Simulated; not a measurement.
PdS:
```cif
data_Pd8S8
_chemical_formula_sum 'Pd8 S8'
_space_group_name_H-M_alt 'P42/m'
_space_group_IT_number 84
_space_group_name_Hall '-P 4c'
_cell_length_a 6.51232
_cell_length_b 6.51232
_cell_length_c 6.66847
_cell_angle_alpha 90.000
_cell_angle_beta 90.000
_cell_angle_gamma 90.000
loop_
_atom_site_label
_atom_site_type_symbol
_atom_site_symmetry_multiplicity
_atom_site_Wyckoff_symbol
_atom_site_fract_x
_atom_site_fract_y
_atom_site_fract_z
_atom_site_occupancy
Pd1 Pd 4 j 0.46951 0.25725 0.00000 1
Pd2 Pd 2 e 0.00000 0.00000 0.25000 1
Pd3 Pd 2 c 0.00000 0.50000 0.00000 1
S1 S 8 k 0.19337 0.30746 0.22767 1
```

This is the PBE-relaxed structure.

Problem. All from plane-wave PAW PBE, unless another level is named. Predict the electronic character.

Solution. no gap, with almost no states at the Fermi level (zero-gap or semimetallic).

Problem. What about the formation energy from the elements (no fitted shifts)?

Solution. -0.38 eV/atom.

Space group P4_2/m. The workflow started from a Materials Project entry (that database holds measured and hypothetical structures alike); the Crystallography Open Database files this formula in space group No. 84, but the cells were not matched. Its standing as an ambient phase is unchecked. The PBE relaxation kept the symmetry of its start; whether a distortion lowers the energy is not shown. The run is not spin-polarised. The measured gap is 1.56 eV (optical gap; temperature not stated; as given in Muhammad Ali Ehsan, Huang Nay Ming, Vickie McKee et al., New Journal of Chemistry (2014), doi:10.1039/c4nj00564c), which this level misses. The references are the lowest solids computed at this level, not always the standard phases. Scalar-relativistic: spin–orbit coupling is off unless named, which matters more the heavier the elements.

Potentials: the earlier of the program's two PAW sets.
